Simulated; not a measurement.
**BH4+ (singlet): PBE, r2SCAN, PBE0, B3LYP, wB97X-V over a scan of the distance B1–H3, aug-cc-pVDZ**

Aim: run BH4+ (singlet) with these functionals over a scan of the distance B1–H3, and hold them against the top wave-function level at the same points.

Program: an electronic-structure code, Gaussian basis. Level of theory: aug-cc-pVDZ, all electrons in the functionals. These are calculated values, not measurements.

Plan: PBE, r2SCAN, PBE0, B3LYP, wB97X-V, at 1.091 Å; 1.210 Å; 1.346 Å; 1.634 Å; 2.254 Å; 3.207 Å.

## Step 1: The geometry

The geometry derives from a PBE0/def2-TZVP stationary point (not a proven minimum). One bond is set to the value named and the two fragments are kept rigid.

5 atoms, charge 1, spin multiplicity 1.

Atoms are counted from 1 here; the program's logs count them from 0.

Bond lengths: B1–H2 1.210 Å, B1–H3 1.210 Å, B1–H4 1.210 Å, B1–H5 1.210 Å. Angles: H2–B1–H3 90.0°, H2–B1–H4 90.0°, H2–B1–H5 180.0°, H3–B1–H4 180.0°, H3–B1–H5 90.0°, H4–B1–H5 90.0°.

No dispersion term is added; wB97X-V holds VV10 nonlocal correlation. B3LYP takes the VWN-RPA correlation.

The geometry shown and the zero of energy belong to the point 1.210 Å. The yardstick, FCI, and other wave-function levels (R restricted, U unrestricted, valence and pair active spaces) come from earlier runs.

## Step 2: PBE, 1.091 Å

Input file in.yaml:

```yaml
crystal:
  periodic: [false, false, false]
  atoms:
    - {symbol: B, position_ang: [-0.000143, -0.005684, 0.005759]}
    - {symbol: H, position_ang: [-0.015726, 0.855741, 0.855593]}
    - {symbol: H, position_ang: [-0.019366, -0.771952, 0.782126]}
    - {symbol: H, position_ang: [0.021180, 0.844284, -0.855411]}
    - {symbol: H, position_ang: [0.015440, -0.867109, -0.844075]}
basis:
  gaussian: {orbitals: aug-cc-pVDZ}
total_charge: 1
hamiltonian: {xc: {name: PBE}}
output: {orbitals: {seedname: orbitals}}
```

Started as:

```sh
$ dft run in.yaml --threads 1 --pin off --events-out ev --progress --plain --max-ram 2624MiB --backend cpu
```

The program printed:

```text
Functional definition: PBE
  name "PBE"
  cite "Perdew, Burke & Ernzerhof, Phys. Rev. Lett. 77, 3865 (1996) doi:10.1103/PhysRevLett.77.3865"
  parent pbe
  parameter kappa = 0.804
  parameter beta = 0.06672455060314922
  exchange = pbe_x(kappa = kappa, mu = beta*pi^2/3)
  correlation = pbe_c(beta = beta)
469 factors; their error is unknown
mean field evaluation 1: about -724.3347 eV, gradient 3.1e1 eV
mean field evaluation 2: about -725.6961 eV, gradient 2.3e1 eV
mean field evaluation 4: about -727.6066 eV, gradient 7.9e-1 eV
mean field evaluation 8: about -727.5876 eV, gradient 2.9e-3 eV
mean field -727.58757160 eV, -26.7383500796 hartree, gradient 6.2e-6 eV, S^2 0.000000; 0 other end points of the search recorded, 0 dependent functions left out
reference -727.58760794 eV, -26.7383514153 hartree; 4, 4 occupied and 55, 55 virtual orbitals, 469 factors
Total energy: -727.58760794 eV, -26.7383514153 hartree
```

It took 0.59 s on 1 thread of AMD EPYC 7R13, shared host.

## Step 3: PBE, 1.210 Å

Input file in.yaml:

```yaml
crystal:
  periodic: [false, false, false]
  atoms:
    - {symbol: B, position_ang: [0.000000, 0.000000, 0.000000]}
    - {symbol: H, position_ang: [-0.015583, 0.861426, 0.849833]}
    - {symbol: H, position_ang: [-0.021323, -0.849967, 0.861171]}
    - {symbol: H, position_ang: [0.021323, 0.849967, -0.861171]}
    - {symbol: H, position_ang: [0.015583, -0.861426, -0.849833]}
basis:
  gaussian: {orbitals: aug-cc-pVDZ}
total_charge: 1
hamiltonian: {xc: {name: PBE}}
output: {orbitals: {seedname: orbitals}}
```

The command is unchanged.

The program printed (excerpt; [...] marks lines left out):

```text
Functional definition: PBE
  name "PBE"
  cite "Perdew, Burke & Ernzerhof, Phys. Rev. Lett. 77, 3865 (1996) doi:10.1103/PhysRevLett.77.3865"
  parent pbe
[...]
469 factors; their error is unknown
[...]
mean field -727.82646828 eV, -26.7471293710 hartree, gradient 4.3e-5 eV, S^2 0.000000; 0 other end points of the search recorded, 0 dependent functions left out
reference -727.82649822 eV, -26.7471304709 hartree; 4, 4 occupied and 55, 55 virtual orbitals, 469 factors
Total energy: -727.82649822 eV, -26.7471304709 hartree
```

It took 0.5 s on 1 thread of AMD EPYC 7R13, shared host.

## Step 4: PBE, 1.346 Å

Input file in.yaml:

```yaml
crystal:
  periodic: [false, false, false]
  atoms:
    - {symbol: B, position_ang: [0.000163, 0.006478, -0.006564]}
    - {symbol: H, position_ang: [-0.015420, 0.867905, 0.843268]}
    - {symbol: H, position_ang: [-0.023554, -0.938888, 0.951265]}
    - {symbol: H, position_ang: [0.021486, 0.856445, -0.867735]}
    - {symbol: H, position_ang: [0.015746, -0.854948, -0.856396]}
basis:
  gaussian: {orbitals: aug-cc-pVDZ}
total_charge: 1
hamiltonian: {xc: {name: PBE}}
output: {orbitals: {seedname: orbitals}}
```

The command is unchanged.

The program printed (excerpt; [...] marks lines left out):

```text
Functional definition: PBE
  name "PBE"
  cite "Perdew, Burke & Ernzerhof, Phys. Rev. Lett. 77, 3865 (1996) doi:10.1103/PhysRevLett.77.3865"
  parent pbe
[...]
469 factors; their error is unknown
[...]
mean field -727.70962968 eV, -26.7428356314 hartree, gradient 1.3e-5 eV, S^2 0.000000; 0 other end points of the search recorded, 0 dependent functions left out
reference -727.70965728 eV, -26.7428366456 hartree; 4, 4 occupied and 55, 55 virtual orbitals, 469 factors
Total energy: -727.70965728 eV, -26.7428366456 hartree
```

It took 0.43 s on 1 thread of AMD EPYC 7R13, shared host.

From 1.210 Å: +11.3 kJ/mol.

## Step 5: PBE, 1.634 Å

Input file in.yaml:

```yaml
crystal:
  periodic: [false, false, false]
  atoms:
    - {symbol: B, position_ang: [0.000507, 0.020215, -0.020481]}
    - {symbol: H, position_ang: [-0.015076, 0.881641, 0.829352]}
    - {symbol: H, position_ang: [-0.028284, -1.127430, 1.142291]}
    - {symbol: H, position_ang: [0.021830, 0.870181, -0.881652]}
    - {symbol: H, position_ang: [0.016090, -0.841212, -0.870314]}
basis:
  gaussian: {orbitals: aug-cc-pVDZ}
total_charge: 1
magnetization: {spin_polarized: true, initial_magnetization: 0}
hamiltonian: {xc: {name: PBE}}
output: {orbitals: {seedname: orbitals}}
```

The command is unchanged.

The program printed (excerpt; [...] marks lines left out):

```text
Functional definition: PBE
  name "PBE"
  cite "Perdew, Burke & Ernzerhof, Phys. Rev. Lett. 77, 3865 (1996) doi:10.1103/PhysRevLett.77.3865"
  parent pbe
[...]
469 factors; their error is unknown
[...]
mean field -726.91268323 eV, -26.7135483896 hartree, gradient 3.0e-6 eV, S^2 0.000000; 0 other end points of the search recorded, 0 dependent functions left out
reference -726.91271213 eV, -26.7135494518 hartree; 4, 4 occupied and 55, 55 virtual orbitals, 469 factors
Total energy: -726.91271213 eV, -26.7135494518 hartree
```

Run time: 2 s. Hardware: 1 thread of AMD EPYC 7R13, shared host.

From the report: ⟨S²⟩ of the determinant 0.000 (pure singlet: 0.00).

From 1.210 Å: +88.2 kJ/mol.

## Step 6: PBE, 2.254 Å

Input file in.yaml:

```yaml
crystal:
  periodic: [false, false, false]
  atoms:
    - {symbol: B, position_ang: [0.001249, 0.049786, -0.050442]}
    - {symbol: H, position_ang: [-0.014334, 0.911212, 0.799391]}
    - {symbol: H, position_ang: [-0.038466, -1.533317, 1.553529]}
    - {symbol: H, position_ang: [0.022572, 0.899753, -0.911613]}
    - {symbol: H, position_ang: [0.016832, -0.811640, -0.900275]}
basis:
  gaussian: {orbitals: aug-cc-pVDZ}
total_charge: 1
magnetization: {spin_polarized: true, initial_magnetization: 0}
hamiltonian: {xc: {name: PBE}}
output: {orbitals: {seedname: orbitals}}
```

Same command.

The program printed (excerpt; [...] marks lines left out):

```text
Functional definition: PBE
  name "PBE"
  cite "Perdew, Burke & Ernzerhof, Phys. Rev. Lett. 77, 3865 (1996) doi:10.1103/PhysRevLett.77.3865"
  parent pbe
[...]
469 factors; their error is unknown
[...]
mean field -725.14694721 eV, -26.6486587877 hartree, gradient 8.3e-6 eV, S^2 0.243918; 3 other end points of the search recorded, 0 dependent functions left out
reference -725.14698236 eV, -26.6486600794 hartree; 4, 4 occupied and 55, 55 virtual orbitals, 469 factors
Total energy: -725.14698236 eV, -26.6486600794 hartree
```

It took 1.6 s on 1 thread of AMD EPYC 7R13, shared host.

From the report: ⟨S²⟩ of the determinant 0.244 (pure singlet: 0.00).

From 1.210 Å: +258.5 kJ/mol.

## Step 7: PBE, 3.207 Å

Input file in.yaml:

```yaml
crystal:
  periodic: [false, false, false]
  atoms:
    - {symbol: B, position_ang: [0.002389, 0.095239, -0.096495]}
    - {symbol: H, position_ang: [-0.013194, 0.956665, 0.753338]}
    - {symbol: H, position_ang: [-0.054118, -2.157206, 2.185642]}
    - {symbol: H, position_ang: [0.023712, 0.945206, -0.957666]}
    - {symbol: H, position_ang: [0.017972, -0.766187, -0.946328]}
basis:
  gaussian: {orbitals: aug-cc-pVDZ}
total_charge: 1
magnetization: {spin_polarized: true, initial_magnetization: 0}
hamiltonian: {xc: {name: PBE}}
output: {orbitals: {seedname: orbitals}}
```

Launched as before.

The program printed (excerpt; [...] marks lines left out):

```text
Functional definition: PBE
  name "PBE"
  cite "Perdew, Burke & Ernzerhof, Phys. Rev. Lett. 77, 3865 (1996) doi:10.1103/PhysRevLett.77.3865"
  parent pbe
[...]
469 factors; their error is unknown
[...]
mean field -724.44806996 eV, -26.6229755226 hartree, gradient 2.0e-5 eV, S^2 0.669175; 4 other end points of the search recorded, 0 dependent functions left out
reference -724.44811250 eV, -26.6229770860 hartree; 4, 4 occupied and 55, 55 virtual orbitals, 469 factors
Total energy: -724.44811250 eV, -26.6229770860 hartree
```

Wall time 2.3 s (1 thread of AMD EPYC 7R13, shared host).

From the report: ⟨S²⟩ of the determinant 0.669 (pure singlet: 0.00). The determinant of PBE (⟨S²⟩ 0.67) is far from a pure spin state, so its energy mixes those of several spin states; that is harmless only where they are near-degenerate.

From 1.210 Å: +326.0 kJ/mol.

## Step 8: r2SCAN, 1.091 Å

Input file in.yaml:

```yaml
crystal:
  periodic: [false, false, false]
  atoms:
    - {symbol: B, position_ang: [-0.000143, -0.005684, 0.005759]}
    - {symbol: H, position_ang: [-0.015726, 0.855741, 0.855593]}
    - {symbol: H, position_ang: [-0.019366, -0.771952, 0.782126]}
    - {symbol: H, position_ang: [0.021180, 0.844284, -0.855411]}
    - {symbol: H, position_ang: [0.015440, -0.867109, -0.844075]}
basis:
  gaussian: {orbitals: aug-cc-pVDZ}
total_charge: 1
hamiltonian: {xc: {name: r2SCAN}}
```

Launched as before.

The program printed (excerpt; [...] marks lines left out):

```text
Functional definition: r2SCAN
  name "r2SCAN"
  cite "Furness, Kaplan, Ning, Perdew & Sun, J. Phys. Chem. Lett. 11, 8208 (2020) doi:10.1021/acs.jpclett.0c02405"
  cite "Furness, Kaplan, Ning, Perdew & Sun, J. Phys. Chem. Lett. 11, 9248 (2020) doi:10.1021/acs.jpclett.0c03077"
  parent r2scan
[...]
469 factors; their error is unknown
[...]
mean field -728.44291911 eV, -26.7697835211 hartree, gradient 1.4e-5 eV, S^2 0.000000; 0 other end points of the search recorded, 0 dependent functions left out
reference -728.44292913 eV, -26.7697838891 hartree; 4, 4 occupied and 55, 55 virtual orbitals, 469 factors
Total energy: -728.44292913 eV, -26.7697838891 hartree
```

Run time: 0.8 s. Hardware: 1 thread of AMD EPYC 7R13, shared host.

## Step 9: r2SCAN, 1.210 Å

Input file in.yaml:

```yaml
crystal:
  periodic: [false, false, false]
  atoms:
    - {symbol: B, position_ang: [0.000000, 0.000000, 0.000000]}
    - {symbol: H, position_ang: [-0.015583, 0.861426, 0.849833]}
    - {symbol: H, position_ang: [-0.021323, -0.849967, 0.861171]}
    - {symbol: H, position_ang: [0.021323, 0.849967, -0.861171]}
    - {symbol: H, position_ang: [0.015583, -0.861426, -0.849833]}
basis:
  gaussian: {orbitals: aug-cc-pVDZ}
total_charge: 1
hamiltonian: {xc: {name: r2SCAN}}
```

Same command.

The program printed (excerpt; [...] marks lines left out):

```text
Functional definition: r2SCAN
  name "r2SCAN"
  cite "Furness, Kaplan, Ning, Perdew & Sun, J. Phys. Chem. Lett. 11, 8208 (2020) doi:10.1021/acs.jpclett.0c02405"
  cite "Furness, Kaplan, Ning, Perdew & Sun, J. Phys. Chem. Lett. 11, 9248 (2020) doi:10.1021/acs.jpclett.0c03077"
  parent r2scan
[...]
469 factors; their error is unknown
[...]
mean field -728.65979514 eV, -26.7777535681 hartree, gradient 2.7e-5 eV, S^2 0.000000; 0 other end points of the search recorded, 0 dependent functions left out
reference -728.65980269 eV, -26.7777538455 hartree; 4, 4 occupied and 55, 55 virtual orbitals, 469 factors
Total energy: -728.65980269 eV, -26.7777538455 hartree
```

It took 1.9 s on 1 thread of AMD EPYC 7R13, shared host.

## Step 10: r2SCAN, 1.346 Å

Input file in.yaml:

```yaml
crystal:
  periodic: [false, false, false]
  atoms:
    - {symbol: B, position_ang: [0.000163, 0.006478, -0.006564]}
    - {symbol: H, position_ang: [-0.015420, 0.867905, 0.843268]}
    - {symbol: H, position_ang: [-0.023554, -0.938888, 0.951265]}
    - {symbol: H, position_ang: [0.021486, 0.856445, -0.867735]}
    - {symbol: H, position_ang: [0.015746, -0.854948, -0.856396]}
basis:
  gaussian: {orbitals: aug-cc-pVDZ}
total_charge: 1
hamiltonian: {xc: {name: r2SCAN}}
```

Launched as before.

The program printed (excerpt; [...] marks lines left out):

```text
Functional definition: r2SCAN
  name "r2SCAN"
  cite "Furness, Kaplan, Ning, Perdew & Sun, J. Phys. Chem. Lett. 11, 8208 (2020) doi:10.1021/acs.jpclett.0c02405"
  cite "Furness, Kaplan, Ning, Perdew & Sun, J. Phys. Chem. Lett. 11, 9248 (2020) doi:10.1021/acs.jpclett.0c03077"
  parent r2scan
[...]
469 factors; their error is unknown
[...]
mean field -728.51672492 eV, -26.7724958344 hartree, gradient 2.2e-5 eV, S^2 0.000000; 0 other end points of the search recorded, 0 dependent functions left out
reference -728.51673185 eV, -26.7724960892 hartree; 4, 4 occupied and 55, 55 virtual orbitals, 469 factors
Total energy: -728.51673185 eV, -26.7724960892 hartree
```

It took 0.76 s on 1 thread of AMD EPYC 7R13, shared host.

From 1.210 Å: +13.8 kJ/mol.

## Step 11: r2SCAN, 1.634 Å

Input file in.yaml:

```yaml
crystal:
  periodic: [false, false, false]
  atoms:
    - {symbol: B, position_ang: [0.000507, 0.020215, -0.020481]}
    - {symbol: H, position_ang: [-0.015076, 0.881641, 0.829352]}
    - {symbol: H, position_ang: [-0.028284, -1.127430, 1.142291]}
    - {symbol: H, position_ang: [0.021830, 0.870181, -0.881652]}
    - {symbol: H, position_ang: [0.016090, -0.841212, -0.870314]}
basis:
  gaussian: {orbitals: aug-cc-pVDZ}
total_charge: 1
magnetization: {spin_polarized: true, initial_magnetization: 0}
hamiltonian: {xc: {name: r2SCAN}}
output: {forces: true}
```

The command is unchanged.

The program printed (excerpt; [...] marks lines left out):

```text
Functional definition: r2SCAN
  name "r2SCAN"
  cite "Furness, Kaplan, Ning, Perdew & Sun, J. Phys. Chem. Lett. 11, 8208 (2020) doi:10.1021/acs.jpclett.0c02405"
  cite "Furness, Kaplan, Ning, Perdew & Sun, J. Phys. Chem. Lett. 11, 9248 (2020) doi:10.1021/acs.jpclett.0c03077"
  parent r2scan
[...]
469 factors; their error is unknown
[...]
Atom 1 at    -0.015076     0.881641     0.829352 Å, force    -0.006520    -0.047093     0.294964 eV/Å
Atom 2 at    -0.028284    -1.127430     1.142291 Å, force     0.060218     2.400385    -2.432027 eV/Å
Atom 3 at     0.021830     0.870181    -0.881652 Å, force     0.008937     0.356244    -0.360940 eV/Å
Atom 4 at     0.016090    -0.841212    -0.870314 Å, force    -0.002047    -0.294377     0.051008 eV/Å
Dipole moment:    -0.002534    -0.101007     0.102338 e Å
```

Run time: 2.5 s. Hardware: 1 thread of AMD EPYC 7R13, shared host.

From the report: ⟨S²⟩ of the determinant 0.000 (pure singlet: 0.00).

From 1.210 Å: +96.0 kJ/mol.

## Step 12: r2SCAN, 2.254 Å

Input file in.yaml:

```yaml
crystal:
  periodic: [false, false, false]
  atoms:
    - {symbol: B, position_ang: [0.001249, 0.049786, -0.050442]}
    - {symbol: H, position_ang: [-0.014334, 0.911212, 0.799391]}
    - {symbol: H, position_ang: [-0.038466, -1.533317, 1.553529]}
    - {symbol: H, position_ang: [0.022572, 0.899753, -0.911613]}
    - {symbol: H, position_ang: [0.016832, -0.811640, -0.900275]}
basis:
  gaussian: {orbitals: aug-cc-pVDZ}
total_charge: 1
magnetization: {spin_polarized: true, initial_magnetization: 0}
hamiltonian: {xc: {name: r2SCAN}}
output: {forces: true}
```

The command is unchanged.

The program printed:

```text
Functional definition: r2SCAN
  name "r2SCAN"
  cite "Furness, Kaplan, Ning, Perdew & Sun, J. Phys. Chem. Lett. 11, 8208 (2020) doi:10.1021/acs.jpclett.0c02405"
  cite "Furness, Kaplan, Ning, Perdew & Sun, J. Phys. Chem. Lett. 11, 9248 (2020) doi:10.1021/acs.jpclett.0c03077"
  parent r2scan
  parameter k0 = 0.174
  parameter k1 = 0.065
  parameter a1 = 4.9479
  exchange = r2scan_x(k0 = k0, k1 = k1, a1 = a1)
  correlation = r2scan_c
469 factors; their error is unknown
mean field evaluation 1: about -719.9415 eV, gradient 2.1e1 eV
mean field evaluation 2: about -708.4074 eV, gradient 3.4e1 eV
mean field evaluation 4: about -725.1242 eV, gradient 7.4e0 eV
mean field evaluation 8: about -725.7896 eV, gradient 3.7e-2 eV
mean field evaluation 16: about -725.7671 eV, gradient 4.4e-5 eV
mean field -725.93677381 eV, -26.6776843800 hartree, gradient 2.3e-5 eV, S^2 0.386042; 1 other end points of the search recorded, 0 dependent functions left out
the calculation of the forces begins
reference -725.93678437 eV, -26.6776847681 hartree; 4, 4 occupied and 55, 55 virtual orbitals, 469 factors
Total energy: -725.93678437 eV, -26.6776847681 hartree
Atom 0 at     0.001249     0.049786    -0.050442 Å, force    -0.033205    -1.323595     1.341042 eV/Å
Atom 1 at    -0.014334     0.911212     0.799391 Å, force    -0.009150    -0.331301     0.374497 eV/Å
Atom 2 at    -0.038466    -1.533317     1.553529 Å, force     0.029022     1.156844    -1.172093 eV/Å
Atom 3 at     0.022572     0.899753    -0.911613 Å, force     0.021780     0.868188    -0.879632 eV/Å
Atom 4 at     0.016832    -0.811640    -0.900275 Å, force    -0.008447    -0.370135     0.336186 eV/Å
Dipole moment:    -0.005626    -0.224255     0.227211 e Å
```

It took 2.5 s on 1 thread of AMD EPYC 7R13, shared host.

From the report: ⟨S²⟩ of the determinant 0.386 (pure singlet: 0.00).

From 1.210 Å: +262.7 kJ/mol.

## Step 13: r2SCAN, 3.207 Å

Input file in.yaml:

```yaml
crystal:
  periodic: [false, false, false]
  atoms:
    - {symbol: B, position_ang: [0.002389, 0.095239, -0.096495]}
    - {symbol: H, position_ang: [-0.013194, 0.956665, 0.753338]}
    - {symbol: H, position_ang: [-0.054118, -2.157206, 2.185642]}
    - {symbol: H, position_ang: [0.023712, 0.945206, -0.957666]}
    - {symbol: H, position_ang: [0.017972, -0.766187, -0.946328]}
basis:
  gaussian: {orbitals: aug-cc-pVDZ}
total_charge: 1
magnetization: {spin_polarized: true, initial_magnetization: 0}
hamiltonian: {xc: {name: r2SCAN}}
```

Same command.

The program printed (excerpt; [...] marks lines left out):

```text
Functional definition: r2SCAN
  name "r2SCAN"
  cite "Furness, Kaplan, Ning, Perdew & Sun, J. Phys. Chem. Lett. 11, 8208 (2020) doi:10.1021/acs.jpclett.0c02405"
  cite "Furness, Kaplan, Ning, Perdew & Sun, J. Phys. Chem. Lett. 11, 9248 (2020) doi:10.1021/acs.jpclett.0c03077"
  parent r2scan
[...]
469 factors; their error is unknown
[...]
mean field -725.18773235 eV, -26.6501576140 hartree, gradient 2.0e-5 eV, S^2 0.711502; 5 other end points of the search recorded, 0 dependent functions left out
reference -725.18774420 eV, -26.6501580493 hartree; 4, 4 occupied and 55, 55 virtual orbitals, 469 factors
Total energy: -725.18774420 eV, -26.6501580493 hartree
```

Wall time 5 s (1 thread of AMD EPYC 7R13, shared host).

From the report: ⟨S²⟩ of the determinant 0.712 (pure singlet: 0.00). The determinant of r2SCAN (⟨S²⟩ 0.71) is far from a pure spin state, so its energy mixes those of several spin states; that is harmless only where they are near-degenerate.

From 1.210 Å: +335.0 kJ/mol.

## Step 14: PBE0, 1.091 Å

Input file in.yaml:

```yaml
crystal:
  periodic: [false, false, false]
  atoms:
    - {symbol: B, position_ang: [-0.000143, -0.005684, 0.005759]}
    - {symbol: H, position_ang: [-0.015726, 0.855741, 0.855593]}
    - {symbol: H, position_ang: [-0.019366, -0.771952, 0.782126]}
    - {symbol: H, position_ang: [0.021180, 0.844284, -0.855411]}
    - {symbol: H, position_ang: [0.015440, -0.867109, -0.844075]}
basis:
  gaussian: {orbitals: aug-cc-pVDZ}
total_charge: 1
hamiltonian: {xc: {name: PBE0}}
output: {orbitals: {seedname: orbitals}}
```

The command is unchanged.

The program printed (excerpt; [...] marks lines left out):

```text
Functional definition: PBE0
  name "PBE0"
  cite "Adamo & Barone, J. Chem. Phys. 110, 6158 (1999) doi:10.1063/1.478522"
  cite "Perdew, Burke & Ernzerhof, Phys. Rev. Lett. 77, 3865 (1996) doi:10.1103/PhysRevLett.77.3865"
  parent pbe
[...]
469 factors; their error is unknown
[...]
mean field -727.77602397 eV, -26.7452755768 hartree, gradient 2.7e-5 eV, S^2 0.000000; 0 other end points of the search recorded, 0 dependent functions left out
reference -727.77604645 eV, -26.7452764028 hartree; 4, 4 occupied and 55, 55 virtual orbitals, 469 factors
Total energy: -727.77604645 eV, -26.7452764028 hartree
```

Run time: 0.52 s. Hardware: 1 thread of AMD EPYC 7R13, shared host.

## Step 15: PBE0, 1.210 Å

Input file in.yaml:

```yaml
crystal:
  periodic: [false, false, false]
  atoms:
    - {symbol: B, position_ang: [0.000000, 0.000000, 0.000000]}
    - {symbol: H, position_ang: [-0.015583, 0.861426, 0.849833]}
    - {symbol: H, position_ang: [-0.021323, -0.849967, 0.861171]}
    - {symbol: H, position_ang: [0.021323, 0.849967, -0.861171]}
    - {symbol: H, position_ang: [0.015583, -0.861426, -0.849833]}
basis:
  gaussian: {orbitals: aug-cc-pVDZ}
total_charge: 1
hamiltonian: {xc: {name: PBE0}}
output: {orbitals: {seedname: orbitals}}
```

Same command.

The program printed (excerpt; [...] marks lines left out):

```text
Functional definition: PBE0
  name "PBE0"
  cite "Adamo & Barone, J. Chem. Phys. 110, 6158 (1999) doi:10.1063/1.478522"
  cite "Perdew, Burke & Ernzerhof, Phys. Rev. Lett. 77, 3865 (1996) doi:10.1103/PhysRevLett.77.3865"
  parent pbe
[...]
469 factors; their error is unknown
[...]
mean field -727.99627620 eV, -26.7533696966 hartree, gradient 1.9e-5 eV, S^2 0.000000; 0 other end points of the search recorded, 0 dependent functions left out
reference -727.99629489 eV, -26.7533703837 hartree; 4, 4 occupied and 55, 55 virtual orbitals, 469 factors
Total energy: -727.99629489 eV, -26.7533703837 hartree
```

It took 1.1 s on 1 thread of AMD EPYC 7R13, shared host.

(Continued in part 2 of 3.)
